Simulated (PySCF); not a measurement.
**BHLYP/cc-pVDZ run of C6H6 (Benzvalene)**

What is the energy change on altering one bond length of C6H6 (Benzvalene) at BHLYP/cc-pVDZ? Input form: a Python script.

The results are computed with PySCF 2.14.0.

2 further runs of the same task are left out: 2 set aside as unsound or not needed.

## (1) The system as given

The species is C6H6 (12 atoms), meant as a singlet with charge 0. As SMILES, `C1=CC2C3C1C23`. Geometry: relaxed at GFN2-xTB. This is one conformer, not always the lowest.

Bond lengths: C1–C2 1.330 Å, C2–C3 1.489 Å, C3–C4 1.516 Å, C1–C5 1.489 Å, C4–C5 1.516 Å, C3–C6 1.516 Å, C4–C6 1.453 Å, C5–C6 1.516 Å, C1–H7 1.072 Å, C2–H8 1.072 Å, C3–H9 1.080 Å, C4–H10 1.070 Å, C5–H11 1.080 Å, C6–H12 1.070 Å. Some angles: C1–C2–C3 105.5°, C2–C1–C5 105.5°, C2–C3–C4 108.8°, C2–C3–C6 108.7°, C4–C3–C6 57.3°, C3–C4–C5 89.0°, C3–C4–C6 61.4°, C5–C4–C6 61.4°, C1–C5–C4 108.7°, C1–C5–C6 108.7°.

## (2) A single-point energy at BHLYP/cc-pVDZ

File calc.py:

```python
# Benzvalene
from pyscf import gto, dft

mol = gto.M(
    atom=[
    ('C', (-0.521340, -1.187560, -0.595090)),
    ('C', (-0.079530, -1.264360, 0.656820)),
    ('C', (0.394960, 0.105670, 0.996410)),
    ('C', (0.894900, 0.776050, -0.268620)),
    ('C', (-0.312440, 0.228740, -1.004960)),
    ('C', (-0.431310, 1.113330, 0.220920)),
    ('H', (-0.945670, -1.945350, -1.223410)),
    ('H', (-0.046380, -2.101720, 1.325290)),
    ('H', (0.812640, 0.345110, 1.962680)),
    ('H', (1.770030, 1.326540, -0.544110)),
    ('H', (-0.583160, 0.587600, -1.986510)),
    ('H', (-0.952700, 2.015930, 0.460580)),
],
    spin=0,
    charge=0,
    verbose=4,
    basis='cc-pvdz',
    max_memory=1860,
)

mf = dft.RKS(mol)
mf.xc = 'bhandhlyp'
mf.grids.level = 5
mf.conv_tol = 1e-10
mf.kernel()
if not mf.converged:
    mf = mf.newton().run(mf.mo_coeff, mf.mo_occ)

etot = mf.e_tot
print('Final energy', etot)
```

Run with:

```bash
$ OMP_NUM_THREADS=1 python calc.py
```

What it wrote:

```text
PySCF version 2.14.0

[INPUT] num. atoms = 12
[INPUT] num. electrons = 42
[INPUT] charge = 0
[INPUT] spin (= nelec alpha-beta = 2S) = 0
[INPUT] symmetry False subgroup None
[INPUT] Mole.unit = angstrom
[INPUT] Symbol           X                Y                Z      unit          X                Y                Z       unit  Magmom
[INPUT]  1 C     -0.521340000000  -1.187560000000  -0.595090000000 AA   -0.985189817781  -2.244163156488  -1.124557119467 Bohr   0.0
[INPUT]  2 C     -0.079530000000  -1.264360000000   0.656820000000 AA   -0.150289918687  -2.389294122855   1.241209913137 Bohr   0.0
[INPUT]  3 C      0.394960000000   0.105670000000   0.996410000000 AA    0.746366230158   0.199687359583   1.882942007778 Bohr   0.0
[INPUT]  4 C      0.894900000000   0.776050000000  -0.268620000000 AA    1.691115908873   1.466521958969  -0.507618231581 Bohr   0.0
[INPUT]  5 C     -0.312440000000   0.228740000000  -1.004960000000 AA   -0.590426030359   0.432255953733  -1.899099166143 Bohr   0.0
[INPUT]  6 C     -0.431310000000   1.113330000000   0.220920000000 AA   -0.815057774786   2.103888786262   0.417478295439 Bohr   0.0
[INPUT]  7 H     -0.945670000000  -1.945350000000  -1.223410000000 AA   -1.787057304217  -3.676178716423  -2.311909838054 Bohr   0.0
[INPUT]  8 H     -0.046380000000  -2.101720000000   1.325290000000 AA   -0.087645497657  -3.971675190521   2.504435135625 Bohr   0.0
[INPUT]  9 H      0.812640000000   0.345110000000   1.962680000000 AA    1.535667037867   0.652163382849   3.708927670161 Bohr   0.0
[INPUT] 10 H      1.770030000000   1.326540000000  -0.544110000000 AA    3.344871932264   2.506797293281  -1.028218881637 Bohr   0.0
[INPUT] 11 H     -0.583160000000   0.587600000000  -1.986510000000 AA   -1.102012686801   1.110403070794  -3.753959843710 Bohr   0.0
[INPUT] 12 H     -0.952700000000   2.015930000000   0.460580000000 AA   -1.800342078873   3.809555586294   0.870370058452 Bohr   0.0

nuclear repulsion = 215.923277990892
number of shells = 48
number of NR pGTOs = 198
number of NR cGTOs = 114
basis = cc-pvdz
ecp = {}

******** <class 'pyscf.dft.rks.RKS'> ********
method = RKS
initial guess = minao
damping factor = 0
level_shift factor = 0
DIIS = <class 'pyscf.scf.diis.CDIIS'>
diis_start_cycle = 1
diis_space = 8
diis_damp = 0
SCF conv_tol = 1e-10
SCF conv_tol_grad = None
SCF max_cycles = 50
direct_scf = True
direct_scf_tol = 1e-13
XC library pyscf.dft.libxc version 7.0.0
    S. Lehtola, C. Steigemann, M. J.T. Oliveira, and M. A.L. Marques.,  SoftwareX 7, 1–5 (2018)
XC functionals = bhandhlyp
    Defined through Gaussian implementation.
radial grids:
    Treutler-Ahlrichs [JCP 102, 346 (1995); DOI:10.1063/1.469408] (M4) radial grids

becke partition: Becke, JCP 88, 2547 (1988); DOI:10.1063/1.454033
pruning grids: <function nwchem_prune>
grids dens level: 5
symmetrized grids: False
atomic radii adjust function: <function treutler_atomic_radii_adjust>
small_rho_cutoff = 0
Set gradient conv threshold to 1e-05
Initial guess from minao.
tot grids = 399112
init E= -233.659795726873
  HOMO = -0.253496739710282  LUMO = -0.0422159088340575  gap/eV = 5.74924
cycle= 1 E= -231.957600627824  delta_E=  1.7  |g|= 0.29  |ddm|= 3.46
  HOMO = -0.219553368729155  LUMO = 0.0946775955501935  gap/eV = 8.55066
cycle= 2 E= -231.977234456444  delta_E= -0.0196  |g|= 0.186  |ddm|= 0.576
  HOMO = -0.267498807400516  LUMO = 0.0560481012782903  gap/eV = 8.80416
cycle= 3 E= -231.985892021104  delta_E= -0.00866  |g|= 0.0461  |ddm|= 0.248
  HOMO = -0.260426210949724  LUMO = 0.0630825596811424  gap/eV = 8.80312
cycle= 4 E= -231.986449500869  delta_E= -0.000557  |g|= 0.0108  |ddm|= 0.0563
  HOMO = -0.259949382186228  LUMO = 0.0635152592627324  gap/eV = 8.80192
cycle= 5 E= -231.986477528337  delta_E= -2.8e-05  |g|= 0.0021  |ddm|= 0.0102
  HOMO = -0.259865727145195  LUMO = 0.0636407314426934  gap/eV = 8.80306
cycle= 6 E= -231.986478962302  delta_E= -1.43e-06  |g|= 0.000358  |ddm|= 0.00286
  HOMO = -0.259896083088022  LUMO = 0.0636249025946647  gap/eV = 8.80345
cycle= 7 E= -231.98647901854  delta_E= -5.62e-08  |g|= 0.0002  |ddm|= 0.000947
  HOMO = -0.259895816997092  LUMO = 0.0636305020133863  gap/eV = 8.80360
cycle= 8 E= -231.986479031865  delta_E= -1.33e-08  |g|= 4.23e-05  |ddm|= 0.000244
  HOMO = -0.259896052155636  LUMO = 0.0636312370287375  gap/eV = 8.80363
cycle= 9 E= -231.986479032669  delta_E= -8.04e-10  |g|= 4.33e-06  |ddm|= 9.16e-05
  HOMO = -0.259896680957847  LUMO = 0.0636307727597036  gap/eV = 8.80363
cycle= 10 E= -231.986479032681  delta_E= -1.22e-11  |g|= 2.15e-06  |ddm|= 1.24e-05
  HOMO = -0.259896667472871  LUMO = 0.0636307946942449  gap/eV = 8.80363
Extra cycle  E= -231.98647903268  delta_E= 1.53e-12  |g|= 2.58e-06  |ddm|= 4.77e-06
converged SCF energy = -231.98647903268
Final energy -231.98647903267963
```

Wall time 44 s (1 thread of Intel Xeon at 2.70GHz, shared host); peak memory 0.62 GiB.

## (3) The distorted shape

File job.py:

```python
from pyscf import gto, dft

mol = gto.M(
    atom='''
C     -1.481269    -2.556216    -0.968392
C     -0.646369    -2.701346     1.397375
C      0.250287    -0.112365     2.039107
C      1.195036     1.154470    -0.351453
C     -1.086506     0.120204    -1.742934
C     -1.311137     1.791836     0.573643
H     -2.283137    -3.988231    -2.155745
H     -0.583725    -4.283728     2.660600
H      1.039587     0.340111     3.865093
H      3.344872     2.506797    -1.028219
H     -1.598092     0.798351    -3.597795
H     -2.296422     3.497503     1.026535
''',
    spin=0,
    unit='bohr',
    basis='cc-pvdz',
    verbose=3,
    max_memory=1860,
    charge=0,
)

myscf = dft.RKS(mol)
myscf.xc = 'bhandhlyp'
myscf.grids.level = 5
myscf.conv_tol = 1e-10
myscf.kernel()
if not myscf.converged:
    myscf = myscf.newton().run(myscf.mo_coeff, myscf.mo_occ)

energy = myscf.e_tot
print('E(%s) = %.9f' % ('BHLYP', energy))
```

Run with:

```bash
$ OMP_NUM_THREADS=1 python job.py
```

What it wrote:

```text
converged SCF energy = -231.948746768521
E(BHLYP) = -231.948746769
```

Wall time 41 s (1 thread of Intel Xeon at 2.70GHz, shared host); peak memory 0.62 GiB.

## (4) What came out

At BHLYP/cc-pVDZ:

```
                                                          quantity          value
                                         first shape: total energy  -231.98648 Eh
                                        first shape: dipole moment         0.85 D
                                          first shape: HOMO energy       -7.07 eV
                                          first shape: LUMO energy        1.73 eV
                                        first shape: HOMO–LUMO gap        8.80 eV
                                     distorted shape: total energy  -231.94875 Eh
                                    distorted shape: dipole moment         0.68 D
                                      distorted shape: HOMO energy       -7.13 eV
                                      distorted shape: LUMO energy        1.68 eV
                                    distorted shape: HOMO–LUMO gap        8.80 eV
energy change with the C4–H10 bond stretched from 1.070 to 1.391 Å       1.027 eV
```

What this shows: With the C4–H10 bond stretched from 1.070 to 1.391 Å the energy rises by 1.03 eV (99 kJ/mol). The first shape isn't relaxed at this level, so the change isn't measured from a minimum. Mulliken charges (distorted shape) run from -0.12 on C4 to +0.06 on H10; they depend strongly on the basis.
